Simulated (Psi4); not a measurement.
# C4H4 (1-buten-3-yne), step by step

We compute a geometry optimisation (HF/aug-cc-pVDZ), then the harmonic vibrations of C4H4 (1-buten-3-yne). 

The calculation is run with Psi4 1.11.

**What was measured.**

From NIST CCCBDB, for the gas: dipole moment 0.22 D.

The results are compared with them further down.

### Step 1. The molecule

The species is C4H4 (8 atoms), meant as a singlet with charge 0. As SMILES, `C#CC=C`. Geometry: relaxed at PBE0-D4/def2-TZVP. The run starts from this shape.

Bond lengths: C1–C2 1.203 Å, C2–C3 1.418 Å, C3–C4 1.332 Å, C1–H5 1.064 Å, C3–H6 1.087 Å, C4–H7 1.083 Å, C4–H8 1.083 Å. Angles: C1–C2–C3 178.4°, C2–C3–C4 124.2°, C2–C1–H5 179.5°, C2–C3–H6 116.0°, C4–C3–H6 119.8°, C3–C4–H7 120.7°, C3–C4–H8 121.4°, H7–C4–H8 117.8°.

### Step 2. A structure relaxation at HF/aug-cc-pVDZ (density fitting) (run 1)

c4h4.in reads:

```
memory 1600 MB

molecule {
  0 1
  C     -2.06246599     2.98614522    -1.69005766
  C     -0.65074609     1.57981104    -0.59545270
  C      1.05316327    -0.01885947     0.71607392
  C      0.84589811    -2.52516543     0.82000886
  H     -3.32075903     4.21633803    -2.66334221
  H      2.60729293     0.91791557     1.67866261
  H      2.21026147    -3.64579192     1.85433155
  H     -0.68264467    -3.51037415    -0.12020548
  units bohr
}

set globals {
  basis aug-cc-pVDZ
  geom_maxiter 60
}

opt('scf')
```

Launch:

```sh
$ psi4 -n 1 c4h4.in c4h4.out
```

c4h4.out:

```text
[...]
  Running in c1 symmetry.
[...]
  Nuclear repulsion =   90.450175838232852
[...]
  Multiplicity = 1
[...]
  Nalpha       = 14
  Nbeta        = 14
[...]
    Number of basis functions: 128
[...]
   @DF-RHF iter   1:  -153.62843182370906   -1.05221e+00   2.96523e-03 DIIS/ADIIS
[...]
   @DF-RHF iter   7:  -153.72678195812992   -4.51905e-12   5.78107e-09 DIIS
[...]
  @DF-RHF Final Energy:  -153.72678195812992
   => Energetics <=
    Nuclear Repulsion Energy =             90.3456667525461086
    One-Electron Energy =                -384.6647735312438385
    Two-Electron Energy =                 140.5923248205678249
    Total Energy =                       -153.7267819581299193
[...]
 Multipole Moments:
 ------------------------------------------------------------------------------------
     Multipole            Electronic (a.u.)      Nuclear  (a.u.)        Total (a.u.)
 ------------------------------------------------------------------------------------
 L = 1.  Multiply by 2.5417464519 to convert [e a0] to [Debye]
 Dipole X            :         -0.6579802            0.7477503            0.0897701
 Dipole Y            :          1.6790061           -1.8582420           -0.1792359
 Dipole Z            :         -0.6100575            0.6884412            0.0783837
 Magnitude           :                                                    0.2152398
[...]
  -Total Gradient:
     Atom            X                  Y                   Z
    ------   -----------------  -----------------  -----------------
       1        0.000032310623     0.000006303419     0.000020651720
       2       -0.000018563232    -0.000015080706    -0.000008787424
       3        0.000008649093     0.000002069443     0.000000702579
       4       -0.000045688476     0.000007948983    -0.000031240931
       5       -0.000007609776     0.000000074873    -0.000005018839
       6       -0.000003740986     0.000004543207    -0.000001193468
       7        0.000020312203     0.000000415663     0.000014247763
       8        0.000014330550    -0.000006274883     0.000010638600
[...]
    Final optimized geometry and variables:
    Molecular point group: c1
    Full point group: C1
    Geometry (in Bohr), charge = 0, multiplicity = 1:
    C           -1.896363867745     2.559672108247    -1.535728998543
    C           -0.492813821331     1.165353407694    -0.447897473133
    C            1.241834247268    -0.457479181157     0.886737379609
    C            1.020752617862    -2.952954180228     0.980339039183
    H           -3.151893908893     3.785719320423    -2.506747956667
    H            2.786393254737     0.478405953092     1.842885223415
    H            2.377551284624    -4.077921747155     2.010227165183
    H           -0.504755377054    -3.931998415291     0.041377080613
    Psi4 run time: 0:00:12.25
[...]
```

On the terminal:

```text
Interior angle of 179.6 for bend B([4, 0, 2]) can't work in good torsion
Interior angle of 179.6 for bend B([4, 0, 2]) can't work in good torsion
Optimizer: Optimization complete!
```

It took 14 s on 1 thread of AMD EPYC 7R13 (Zen 3), shared host; peak memory 0.31 GiB.

Step by step:

```
step  energy from the first frame kept (eV)  largest force (eV/Å)
   0                                 0.0000                1.9086
   1                                -0.0168                0.1278
   2                                -0.0171                0.0142
   3                                -0.0172                0.0029
```

After the run. Bond lengths: C1–C2 1.195 Å, C2–C3 1.442 Å, C3–C4 1.327 Å, C1–H5 1.061 Å, C3–H6 1.081 Å, C4–H7 1.080 Å, C4–H8 1.080 Å. Angles: C1–C2–C3 178.4°, C2–C3–C4 123.7°, C2–C1–H5 179.5°, C2–C3–H6 116.0°, C4–C3–H6 120.3°, C3–C4–H7 120.6°, C3–C4–H8 121.7°, H7–C4–H8 117.7°.

### Step 3. The harmonic vibrations at HF/aug-cc-pVDZ (density fitting) (run 2)

job.inp reads:

```
memory 1.6 GB

molecule molecule1 {
  C     -1.094530     1.580561    -0.896454
  C     -0.351803     0.842719    -0.320799
  C      0.566133    -0.016047     0.385460
  C      0.449142    -1.336595     0.434991
  H     -1.758928     2.229357    -1.410296
  H      1.383478     0.479202     0.891431
  H      1.167128    -1.931902     0.979985
  H     -0.358123    -1.854683    -0.061886
  symmetry c1
}

set {
  basis                      aug-cc-pVDZ
  t                          298.15
  rotational_symmetry_number 1
}

freq('hf')
```

Launch:

```sh
$ psi4 -i job.inp -o job.out -n 1
```

job.out, shortened:

```text
[...]
  Running in c1 symmetry.
[...]
  Nuclear repulsion =   90.345673901134859
[...]
  Multiplicity = 1
[...]
  Nalpha       = 14
  Nbeta        = 14
[...]
    Number of basis functions: 128
[...]
   @DF-RHF iter   1:  -153.62954782938303   -1.06254e+00   2.97170e-03 ADIIS/DIIS
[...]
  -Total Gradient:
     Atom            X                  Y                   Z
    ------   -----------------  -----------------  -----------------
       1        0.000032707275     0.000005927503     0.000021056272
       2       -0.000018794286    -0.000014780919    -0.000009124762
       3        0.000008972998     0.000001434525     0.000001253495
       4       -0.000045021244     0.000008681099    -0.000031164334
       5       -0.000007718039     0.000000179903    -0.000005124911
       6       -0.000004180764     0.000004302918    -0.000001523102
       7        0.000020050735     0.000000662312     0.000014126170
       8        0.000013983325    -0.000006407340     0.000010501172
[...]
   @DF-RHF iter  13:  -153.72678195781293   -6.70752e-12   4.34765e-09 DIIS
[...]
  @DF-RHF Final Energy:  -153.72678195781293
   => Energetics <=
    Nuclear Repulsion Energy =             90.3456739011348589
    One-Electron Energy =                -384.6647877894145040
    Two-Electron Energy =                 140.5923319304666848
    Total Energy =                       -153.7267819578129320
[...]
  ==> Harmonic Vibrational Analysis <==
[...]
  Freq [cm^-1]                 243.9178            341.7585            593.0095
[...]
  IR activ [km/mol]             3.9193             13.6293              8.8527
[...]
  Freq [cm^-1]                 746.5741            763.8864            778.8623
[...]
  IR activ [km/mol]            49.4654              6.1197             48.3539
[...]
  Freq [cm^-1]                 931.0767           1082.0130           1097.3362
[...]
  IR activ [km/mol]             3.9405             67.1117              0.7266
[...]
  Freq [cm^-1]                1182.7022           1414.1579           1544.7982
[...]
  IR activ [km/mol]             4.4830              2.0141              4.8155
[...]
  Freq [cm^-1]                1814.7646           2377.6386           3308.4934
[...]
  IR activ [km/mol]             8.8730              2.8604              3.3475
[...]
  Freq [cm^-1]                3337.6493           3405.5536           3631.5502
[...]
  IR activ [km/mol]             5.2512              7.3359             79.3620
[...]
```

Standard output:

```text
Warning: used thermodynamics relations inappropriate for low-frequency modes: ['243.9178' '341.7585' '593.0095']
```

Wall time 2.7 min (1 thread of AMD EPYC 7R13 (Zen 3), shared host); peak memory 0.42 GiB.

### Step 4. Outcome

```
                                                                        quantity             value
                                  run 1, HF/aug-cc-pVDZ: total energy at the end     -153.72678 Eh
                                            run 1, HF/aug-cc-pVDZ: dipole moment            0.55 D
                                              run 1, HF/aug-cc-pVDZ: HOMO energy          -9.51 eV
                                              run 1, HF/aug-cc-pVDZ: LUMO energy           0.99 eV
                                            run 1, HF/aug-cc-pVDZ: HOMO–LUMO gap          10.50 eV
                               run 2, HF/aug-cc-pVDZ: lowest harmonic wavenumber          244 cm⁻¹
                              run 2, HF/aug-cc-pVDZ: highest harmonic wavenumber         3632 cm⁻¹
                                        run 2, HF/aug-cc-pVDZ: zero-point energy      171.0 kJ/mol
run 2, HF/aug-cc-pVDZ: ideal-gas entropy at 298.15 K (symmetry number 1 as used)  65.5 cal/(mol K)
```

In words: The optimisation (run 1, HF/aug-cc-pVDZ) took 4 steps and changed the energy by -0.017 eV. All 18 modes (run 2, HF/aug-cc-pVDZ) are real, so the shape is a minimum at this level. The measured dipole moment is 0.22 D (NIST CCCBDB); the computed value is 0.33 D (149 %) too high.
